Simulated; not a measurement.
# SiN₂H (doublet): PBE, BLYP, r2SCAN, B97M-V, PBE0, B3LYP, wB97M-V, B2PLYP over vertical spin and charge gaps, def2-QZVPP

Aim: run SiN₂H (doublet) with these functionals over vertical spin and charge gaps, and hold them against the top wave-function level at the same points.

Method: def2-QZVPP, all electrons in the functionals, frozen cores in the correlation of double hybrids and RPA; program: unnamed code, Gaussian basis.

The runs, in order: PBE, BLYP, r2SCAN, B97M-V, PBE0, B3LYP, wB97M-V, B2PLYP, at charge 0, doublet; charge 0, quartet; charge 1, singlet; charge 1, triplet.

2 further runs of the same task are left out: 2 set aside as unsound or not needed.

## 1. What is computed

The geometry is a PBE0/def2-TZVP stationary point (not a proven minimum).

4 atoms, charge 0, spin multiplicity 2.

Atoms are counted from 1 here; the program's logs count them from 0.

Bond lengths: Si1–N2 1.658 Å, Si1–N3 1.658 Å, Si1–H4 1.472 Å, N2–N3 1.546 Å. Angles: N2–Si1–N3 55.6°, N2–Si1–H4 152.2°, N3–Si1–H4 152.2°, Si1–N2–N3 62.2°, Si1–N3–N2 62.2°.

No dispersion term is added; B97M-V, wB97M-V hold VV10 nonlocal correlation. B3LYP takes the VWN-RPA correlation.

The geometry shown and the zero of energy belong to the point charge 0, doublet. The yardstick, UCCSD(T), and other wave-function levels (R restricted, U unrestricted, valence and pair active spaces) come from earlier runs.

## 2. PBE, charge 0, doublet

in.yaml

```yaml
crystal:
  periodic: [false, false, false]
  atoms:
    - {symbol: Si, position_ang: [0.000000, 0.000000, 0.693477]}
    - {symbol: N, position_ang: [0.000000, -0.773207, -0.773173]}
    - {symbol: N, position_ang: [0.000000, 0.773207, -0.773173]}
    - {symbol: H, position_ang: [0.000000, 0.000000, 2.165363]}
basis:
  gaussian: {orbitals: "def2-QZVPP.json"}
magnetization: {spin_polarized: true, initial_magnetization: 1}
hamiltonian: {xc: {name: PBE}}
output: {orbitals: {seedname: orbitals}}
```

Run with:

```sh
$ dft run in.yaml --threads 1 --pin off --events-out ev --progress --plain --max-ram 2393MiB
```

Standard output (excerpt; [...] marks lines left out):

```text
Functional definition: PBE
  name "PBE"
  cite "Perdew, Burke & Ernzerhof, Phys. Rev. Lett. 77, 3865 (1996) doi:10.1103/PhysRevLett.77.3865"
  parent pbe
[...]
761 factors; their error is unknown
[...]
mean field -10863.41002528 eV, -399.2229549453 hartree, gradient 1.9e-5 eV, S^2 0.767737; 3 other end points of the search recorded, 0 dependent functions left out
reference -10863.41006443 eV, -399.2229563841 hartree; 15, 14 occupied and 199, 200 virtual orbitals, 761 factors
Total energy: -10863.41006443 eV, -399.2229563841 hartree
```

It took 13 s on 1 thread of Arm Neoverse V1, shared host; peak memory 0.4 GiB.

From the report: ⟨S²⟩ of the determinant 0.768 (pure doublet: 0.75).

## 3. PBE, charge 0, quartet

Edit in.yaml of step 2 so:

```diff
@@ -9,3 +9,3 @@
   gaussian: {orbitals: "def2-QZVPP.json"}
-magnetization: {spin_polarized: true, initial_magnetization: 1}
+magnetization: {spin_polarized: true, initial_magnetization: 3}
 hamiltonian: {xc: {name: PBE}}
```

The command is unchanged.

Standard output (excerpt; [...] marks lines left out):

```text
Functional definition: PBE
  name "PBE"
  cite "Perdew, Burke & Ernzerhof, Phys. Rev. Lett. 77, 3865 (1996) doi:10.1103/PhysRevLett.77.3865"
  parent pbe
[...]
761 factors; their error is unknown
[...]
mean field -10861.11536877 eV, -399.1386278739 hartree, gradient 2.6e-5 eV, S^2 3.762581; 5 other end points of the search recorded, 0 dependent functions left out
reference -10861.11541221 eV, -399.1386294703 hartree; 16, 13 occupied and 198, 201 virtual orbitals, 761 factors
Total energy: -10861.11541221 eV, -399.1386294703 hartree
```

Run time: 21 s. Hardware: 1 thread of Arm Neoverse V1, shared host; peak memory 0.41 GiB.

From the report: ⟨S²⟩ of the determinant 3.763 (pure quartet: 3.75).

From charge 0, doublet: +221.4 kJ/mol.

## 4. PBE, charge 1, singlet

Edit in.yaml of step 3 so:

```diff
@@ -9,3 +9,4 @@
   gaussian: {orbitals: "def2-QZVPP.json"}
-magnetization: {spin_polarized: true, initial_magnetization: 3}
+total_charge: 1
+magnetization: {spin_polarized: true, initial_magnetization: 0}
 hamiltonian: {xc: {name: PBE}}
```

The command is unchanged.

Standard output (excerpt; [...] marks lines left out):

```text
Functional definition: PBE
  name "PBE"
  cite "Perdew, Burke & Ernzerhof, Phys. Rev. Lett. 77, 3865 (1996) doi:10.1103/PhysRevLett.77.3865"
  parent pbe
[...]
761 factors; their error is unknown
[...]
mean field -10855.03129747 eV, -398.9150423775 hartree, gradient 6.4e-6 eV, S^2 0.000000; 1 other end points of the search recorded, 0 dependent functions left out
reference -10855.03133116 eV, -398.9150436157 hartree; 14, 14 occupied and 200, 200 virtual orbitals, 761 factors
Total energy: -10855.03133116 eV, -398.9150436157 hartree
```

Run time: 8 s. Hardware: 1 thread of Arm Neoverse V1, shared host; peak memory 0.25 GiB.

From the report: ⟨S²⟩ of the determinant 0.000 (pure singlet: 0.00).

From charge 0, doublet: +808.4 kJ/mol.

## 5. PBE, charge 1, triplet

Edit in.yaml of step 4 so:

```diff
@@ -10,3 +10,3 @@
 total_charge: 1
-magnetization: {spin_polarized: true, initial_magnetization: 0}
+magnetization: {spin_polarized: true, initial_magnetization: 2}
 hamiltonian: {xc: {name: PBE}}
```

Launched as before.

Standard output (excerpt; [...] marks lines left out):

```text
Functional definition: PBE
  name "PBE"
  cite "Perdew, Burke & Ernzerhof, Phys. Rev. Lett. 77, 3865 (1996) doi:10.1103/PhysRevLett.77.3865"
  parent pbe
[...]
761 factors; their error is unknown
[...]
mean field -10854.00540681 eV, -398.8773415911 hartree, gradient 2.1e-5 eV, S^2 2.019546; 2 other end points of the search recorded, 0 dependent functions left out
reference -10854.00544100 eV, -398.8773428475 hartree; 15, 13 occupied and 199, 201 virtual orbitals, 761 factors
Total energy: -10854.00544100 eV, -398.8773428475 hartree
```

It took 14 s on 1 thread of Arm Neoverse V1, shared host; peak memory 0.4 GiB.

From the report: ⟨S²⟩ of the determinant 2.020 (pure triplet: 2.00).

From charge 0, doublet: +907.4 kJ/mol.

## 6. BLYP, charge 0, doublet

Edit in.yaml of step 5 so:

```diff
@@ -9,5 +9,3 @@
   gaussian: {orbitals: "def2-QZVPP.json"}
-total_charge: 1
-magnetization: {spin_polarized: true, initial_magnetization: 2}
-hamiltonian: {xc: {name: PBE}}
-output: {orbitals: {seedname: orbitals}}
+magnetization: {spin_polarized: true, initial_magnetization: 1}
+hamiltonian: {xc: {name: BLYP}}
```

Launched as before.

Standard output (excerpt; [...] marks lines left out):

```text
Functional definition: BLYP
  name "BLYP"
  cite "Becke, Phys. Rev. A 38, 3098 (1988) doi:10.1103/PhysRevA.38.3098"
  cite "Lee, Yang & Parr, Phys. Rev. B 37, 785 (1988) doi:10.1103/PhysRevB.37.785"
[...]
761 factors; their error is unknown
[...]
mean field -10870.34642315 eV, -399.4778628654 hartree, gradient 1.8e-5 eV, S^2 0.767147; 3 other end points of the search recorded, 0 dependent functions left out
reference -10870.34671051 eV, -399.4778734256 hartree; 15, 14 occupied and 199, 200 virtual orbitals, 761 factors
Total energy: -10870.34671051 eV, -399.4778734256 hartree
```

Run time: 14 s. Hardware: 1 thread of Arm Neoverse V1, shared host; peak memory 0.4 GiB.

From the report: ⟨S²⟩ of the determinant 0.767 (pure doublet: 0.75).

## 7. BLYP, charge 0, quartet

Edit in.yaml of step 6 so:

```diff
@@ -9,3 +9,3 @@
   gaussian: {orbitals: "def2-QZVPP.json"}
-magnetization: {spin_polarized: true, initial_magnetization: 1}
+magnetization: {spin_polarized: true, initial_magnetization: 3}
 hamiltonian: {xc: {name: BLYP}}
```

Same command.

Standard output (excerpt; [...] marks lines left out):

```text
Functional definition: BLYP
  name "BLYP"
  cite "Becke, Phys. Rev. A 38, 3098 (1988) doi:10.1103/PhysRevA.38.3098"
  cite "Lee, Yang & Parr, Phys. Rev. B 37, 785 (1988) doi:10.1103/PhysRevB.37.785"
[...]
761 factors; their error is unknown
[...]
mean field -10867.98139712 eV, -399.3909497617 hartree, gradient 3.3e-5 eV, S^2 3.762040; 5 other end points of the search recorded, 0 dependent functions left out
reference -10867.98169796 eV, -399.3909608176 hartree; 16, 13 occupied and 198, 201 virtual orbitals, 761 factors
Total energy: -10867.98169796 eV, -399.3909608176 hartree
```

Run time: 22 s. Hardware: 1 thread of Arm Neoverse V1, shared host; peak memory 0.41 GiB.

From the report: ⟨S²⟩ of the determinant 3.762 (pure quartet: 3.75).

From charge 0, doublet: +228.2 kJ/mol.

## 8. BLYP, charge 1, singlet

Edit in.yaml of step 7 so:

```diff
@@ -9,3 +9,4 @@
   gaussian: {orbitals: "def2-QZVPP.json"}
-magnetization: {spin_polarized: true, initial_magnetization: 3}
+total_charge: 1
+magnetization: {spin_polarized: true, initial_magnetization: 0}
 hamiltonian: {xc: {name: BLYP}}
```

The command is unchanged.

Standard output (excerpt; [...] marks lines left out):

```text
Functional definition: BLYP
  name "BLYP"
  cite "Becke, Phys. Rev. A 38, 3098 (1988) doi:10.1103/PhysRevA.38.3098"
  cite "Lee, Yang & Parr, Phys. Rev. B 37, 785 (1988) doi:10.1103/PhysRevB.37.785"
[...]
761 factors; their error is unknown
[...]
mean field -10862.11560271 eV, -399.1753857930 hartree, gradient 1.2e-5 eV, S^2 0.000000; 1 other end points of the search recorded, 0 dependent functions left out
reference -10862.11586868 eV, -399.1753955675 hartree; 14, 14 occupied and 200, 200 virtual orbitals, 761 factors
Total energy: -10862.11586868 eV, -399.1753955675 hartree
```

It took 8.5 s on 1 thread of Arm Neoverse V1, shared host.

From the report: ⟨S²⟩ of the determinant 0.000 (pure singlet: 0.00).

From charge 0, doublet: +794.2 kJ/mol.

## 9. BLYP, charge 1, triplet

Edit in.yaml of step 8 so:

```diff
@@ -10,3 +10,3 @@
 total_charge: 1
-magnetization: {spin_polarized: true, initial_magnetization: 0}
+magnetization: {spin_polarized: true, initial_magnetization: 2}
 hamiltonian: {xc: {name: BLYP}}
```

The command is unchanged.

Standard output (excerpt; [...] marks lines left out):

```text
Functional definition: BLYP
  name "BLYP"
  cite "Becke, Phys. Rev. A 38, 3098 (1988) doi:10.1103/PhysRevA.38.3098"
  cite "Lee, Yang & Parr, Phys. Rev. B 37, 785 (1988) doi:10.1103/PhysRevB.37.785"
[...]
761 factors; their error is unknown
[...]
mean field -10861.06900612 eV, -399.1369240781 hartree, gradient 3.7e-5 eV, S^2 2.019908; 2 other end points of the search recorded, 0 dependent functions left out
reference -10861.06927665 eV, -399.1369340197 hartree; 15, 13 occupied and 199, 201 virtual orbitals, 761 factors
Total energy: -10861.06927665 eV, -399.1369340197 hartree
```

Wall time 15 s (1 thread of Arm Neoverse V1, shared host); peak memory 0.4 GiB.

From the report: ⟨S²⟩ of the determinant 2.020 (pure triplet: 2.00).

From charge 0, doublet: +895.1 kJ/mol.

## 10. r2SCAN, charge 0, doublet

Edit in.yaml of step 9 so:

```diff
@@ -9,4 +9,3 @@
   gaussian: {orbitals: "def2-QZVPP.json"}
-total_charge: 1
-magnetization: {spin_polarized: true, initial_magnetization: 2}
-hamiltonian: {xc: {name: BLYP}}
+magnetization: {spin_polarized: true, initial_magnetization: 1}
+hamiltonian: {xc: {name: r2SCAN}}
```

The command is unchanged.

Standard output (excerpt; [...] marks lines left out):

```text
Functional definition: r2SCAN
  name "r2SCAN"
  cite "Furness, Kaplan, Ning, Perdew & Sun, J. Phys. Chem. Lett. 11, 8208 (2020) doi:10.1021/acs.jpclett.0c02405"
  cite "Furness, Kaplan, Ning, Perdew & Sun, J. Phys. Chem. Lett. 11, 9248 (2020) doi:10.1021/acs.jpclett.0c03077"
  parent r2scan
[...]
761 factors; their error is unknown
[...]
mean field -10868.25437028 eV, -399.4009813405 hartree, gradient 4.7e-5 eV, S^2 0.797431; 0 other end points of the search recorded, 0 dependent functions left out
reference -10868.25438510 eV, -399.4009818849 hartree; 15, 14 occupied and 199, 200 virtual orbitals, 761 factors
Total energy: -10868.25438510 eV, -399.4009818849 hartree
```

Wall time 13 s (1 thread of Arm Neoverse V1, shared host); peak memory 0.29 GiB.

From the report: ⟨S²⟩ of the determinant 0.797 (pure doublet: 0.75).

## 11. r2SCAN, charge 0, quartet

Edit in.yaml of step 10 so:

```diff
@@ -9,3 +9,3 @@
   gaussian: {orbitals: "def2-QZVPP.json"}
-magnetization: {spin_polarized: true, initial_magnetization: 1}
+magnetization: {spin_polarized: true, initial_magnetization: 3}
 hamiltonian: {xc: {name: r2SCAN}}
```

Launched as before.

Standard output (excerpt; [...] marks lines left out):

```text
Functional definition: r2SCAN
  name "r2SCAN"
  cite "Furness, Kaplan, Ning, Perdew & Sun, J. Phys. Chem. Lett. 11, 8208 (2020) doi:10.1021/acs.jpclett.0c02405"
  cite "Furness, Kaplan, Ning, Perdew & Sun, J. Phys. Chem. Lett. 11, 9248 (2020) doi:10.1021/acs.jpclett.0c03077"
  parent r2scan
[...]
761 factors; their error is unknown
[...]
mean field -10866.08803888 eV, -399.3213701297 hartree, gradient 2.3e-5 eV, S^2 3.779632; 3 other end points of the search recorded, 0 dependent functions left out
reference -10866.08805574 eV, -399.3213707494 hartree; 16, 13 occupied and 198, 201 virtual orbitals, 761 factors
Total energy: -10866.08805574 eV, -399.3213707494 hartree
```

Run time: 41 s. Hardware: 1 thread of Arm Neoverse V1, shared host; peak memory 0.51 GiB.

From the report: ⟨S²⟩ of the determinant 3.780 (pure quartet: 3.75).

From charge 0, doublet: +209.0 kJ/mol.

## 12. r2SCAN, charge 1, singlet

Edit in.yaml of step 11 so:

```diff
@@ -9,3 +9,4 @@
   gaussian: {orbitals: "def2-QZVPP.json"}
-magnetization: {spin_polarized: true, initial_magnetization: 3}
+total_charge: 1
+magnetization: {spin_polarized: true, initial_magnetization: 0}
 hamiltonian: {xc: {name: r2SCAN}}
```

Same command.

Standard output (excerpt; [...] marks lines left out):

```text
Functional definition: r2SCAN
  name "r2SCAN"
  cite "Furness, Kaplan, Ning, Perdew & Sun, J. Phys. Chem. Lett. 11, 8208 (2020) doi:10.1021/acs.jpclett.0c02405"
  cite "Furness, Kaplan, Ning, Perdew & Sun, J. Phys. Chem. Lett. 11, 9248 (2020) doi:10.1021/acs.jpclett.0c03077"
  parent r2scan
[...]
761 factors; their error is unknown
[...]
mean field -10859.69414314 eV, -399.0863987954 hartree, gradient 7.7e-6 eV, S^2 0.013896; 7 other end points of the search recorded, 0 dependent functions left out
reference -10859.69415474 eV, -399.0863992217 hartree; 14, 14 occupied and 200, 200 virtual orbitals, 761 factors
Total energy: -10859.69415474 eV, -399.0863992217 hartree
```

Wall time 71 s (1 thread of Arm Neoverse V1, shared host); peak memory 0.53 GiB.

From the report: ⟨S²⟩ of the determinant 0.014 (pure singlet: 0.00).

From charge 0, doublet: +825.9 kJ/mol.

## 13. r2SCAN, charge 1, triplet

Edit in.yaml of step 12 so:

```diff
@@ -10,3 +10,3 @@
 total_charge: 1
-magnetization: {spin_polarized: true, initial_magnetization: 0}
+magnetization: {spin_polarized: true, initial_magnetization: 2}
 hamiltonian: {xc: {name: r2SCAN}}
```

Same command.

Standard output (excerpt; [...] marks lines left out):

```text
Functional definition: r2SCAN
  name "r2SCAN"
  cite "Furness, Kaplan, Ning, Perdew & Sun, J. Phys. Chem. Lett. 11, 8208 (2020) doi:10.1021/acs.jpclett.0c02405"
  cite "Furness, Kaplan, Ning, Perdew & Sun, J. Phys. Chem. Lett. 11, 9248 (2020) doi:10.1021/acs.jpclett.0c03077"
  parent r2scan
[...]
761 factors; their error is unknown
[...]
mean field -10858.89659986 eV, -399.0570896204 hartree, gradient 4.1e-5 eV, S^2 2.048652; 2 other end points of the search recorded, 0 dependent functions left out
reference -10858.89661146 eV, -399.0570900468 hartree; 15, 13 occupied and 199, 201 virtual orbitals, 761 factors
Total energy: -10858.89661146 eV, -399.0570900468 hartree
```

Run time: 41 s. Hardware: 1 thread of Arm Neoverse V1, shared host; peak memory 0.5 GiB.

From the report: ⟨S²⟩ of the determinant 2.049 (pure triplet: 2.00).

From charge 0, doublet: +902.9 kJ/mol.

(Part 1 of 3 ends here.)
